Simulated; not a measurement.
# CAM-B3LYP/STO-3G run of CO2 (SMILES O=C=O)

Aim: the vertical ionisation energy of CO2 at CAM-B3LYP/STO-3G, from 2 runs. 

The results are computed with an electronic-structure code.

43 further runs of the same task are left out: 7 that didn't finish, 36 set aside as unsound or not needed.

**The experiment to reproduce.**

NIST CCCBDB quotes, for the gas: vertical ionisation energy 13.78 eV.

The runs below are set against these values where they give the same quantity.

## Step 1: The system as given

CO2: 3 atoms, total charge 0, spin state singlet. As SMILES, `O=C=O`. The coordinates come from a PBE0-D4/def2-TZVP relaxation.

Bond lengths: O1–C2 1.157 Å, C2–O3 1.157 Å. Angles: O1–C2–O3 180.0°.

## Step 2: A single-point energy at CAM-B3LYP/STO-3G

Input file molecule.yaml:

```yaml
crystal:
  periodic: [false, false, false]
  atoms:
    - {symbol: O, position_ang: [0.371620, -1.091900, 0.088230]}
    - {symbol: C, position_ang: [0.000120, 0.000050, 0.000070]}
    - {symbol: O, position_ang: [-0.371750, 1.091850, -0.088290]}
basis:
  gaussian:
    orbitals: STO-3G
hamiltonian:
  xc: {name: CAM-B3LYP}
accuracy: high
```

On the command line:

```console
$ dft run molecule.yaml --threads 1 --pin off --max-ram 3480MiB --events-out events.jsonl --progress --plain --runs-dir runs
```

Log:

```text
Warning: RAYON_NUM_THREADS=1 ignored (pool sized by the plan → 1); use --threads N
Functional definition: CAM-B3LYP
  name "CAM-B3LYP"
  parameter alpha = 0.19
  parameter beta = 0.46
  parameter omega = 0.33/bohr
  parameter ac = 0.81
  exchange = (1 - alpha - beta)*b88_x + beta*b88_x_sr(omega) + alpha*exact_x + beta*exact_x_lr(omega)
  correlation = (1 - ac)*vwn5_c + ac*lyp_c
252 factors; integrals over basis functions are off by at most 2.2e-8 eV
122 factors; integrals over basis functions are off by at most 4.6e-10 eV
mean field evaluation 1: about -5055.0014 eV, gradient 3.4e1 eV
mean field evaluation 2: about -5055.1436 eV, gradient 3.5e1 eV
mean field evaluation 4: about -5058.1227 eV, gradient 1.2e-1 eV
mean field evaluation 8: about -5058.0981 eV, gradient 4.1e-4 eV
mean field evaluation 16: about -5058.0981 eV, gradient 3.8e-8 eV
mean field -5058.09805817 eV, -185.8816751358 hartree, gradient 3.8e-8 eV, S^2 0.000000; 0 other end points of the search recorded, 0 dependent functions left out
reference -5058.09806576 eV, -185.8816754147 hartree; 11, 11 occupied and 4, 4 virtual orbitals, 252 factors
Total energy: -5058.09806576 eV, -185.8816754147 hartree
```

Wall time 0.83 s (1 thread of Intel Xeon Platinum 8488C (Sapphire Rapids), shared host).

## Step 3: The doublet cation

Input file input.yaml:

```yaml
crystal:
  periodic: [false, false, false]
  atoms:
    - {symbol: O, position_ang: [0.371620, -1.091900, 0.088230]}
    - {symbol: C, position_ang: [0.000120, 0.000050, 0.000070]}
    - {symbol: O, position_ang: [-0.371750, 1.091850, -0.088290]}
basis:
  gaussian:
    orbitals: STO-3G
total_charge: 1
magnetization:
  spin_polarized: true
  initial_magnetization: 1
hamiltonian:
  xc: {name: CAM-B3LYP}
accuracy: high
```

On the command line:

```console
$ dft run input.yaml --threads 1 --pin off --max-ram 3480MiB --events-out events.jsonl --progress --plain --runs-dir runs
```

Log, shortened:

```text
Warning: RAYON_NUM_THREADS=1 ignored (pool sized by the plan → 1); use --threads N
Functional definition: CAM-B3LYP
  name "CAM-B3LYP"
[...]
251 factors; integrals over basis functions are off by at most 2.2e-8 eV
122 factors; integrals over basis functions are off by at most 4.6e-10 eV
[...]
mean field -5046.78510641 eV, -185.4659318267 hartree, gradient 7.5e-8 eV, S^2 0.790250; 1 other end points of the search recorded, 0 dependent functions left out
reference -5046.78511400 eV, -185.4659321055 hartree; 11, 10 occupied and 4, 5 virtual orbitals, 251 factors
Total energy: -5046.78511400 eV, -185.4659321055 hartree
```

Run time: 9.9 s. Hardware: 1 thread of Intel Xeon Platinum 8488C (Sapphire Rapids), shared host; peak memory 0.11 GiB.

## Step 4: What came out

Level: CAM-B3LYP/STO-3G.

```
                                          quantity          value
                         singlet CO2: total energy  -185.88168 Eh
                      doublet cation: total energy  -185.46593 Eh
                              doublet cation: ⟨S²⟩          0.790
vertical ionisation energy (to the doublet cation)      11.313 eV
```

What this shows: Removing an electron at fixed nuclei costs 11.31 eV (261 kcal/mol). The measured vertical value is 13.78 eV (NIST CCCBDB): this level is 2.47 eV (18 %) too low. In a minimal basis such a difference can be off by several eV, whatever the method.
